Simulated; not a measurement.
In PBE in a plane-wave PAW code, Rh in the fcc (Cu type) structure (Fm-3m) relaxes to a = 3.830 Å. Rh has 12 nearest neighbours from 2.71 Å (cuboctahedral).

Electronic character: metallic (no gap). Gap from PBE with spin–orbit coupling: none (metallic).

The bulk modulus is 2570 kbar.

Measured, for comparison: a (Å) 3.794 [static lattice; 0 K; as given in Daniel Mejia-Rodriguez, S. B. Trickey, Physical review. B. (2018), arXiv:1807.09216] against 3.830; B₀ (GPa) 271 [static lattice; 0 K; as given in H. Levämäki, M. P. J. Punkkinen, K. Kokko et al., Physical Review B (2014), arXiv:1402.3671] against 257. The calculation is for a static lattice.

The cell was relaxed with PBE under the symmetry of its start. The run is not spin-polarised. Spin–orbit coupling is left out wherever it is not named.

Potentials: the earlier of the program's two PAW sets.
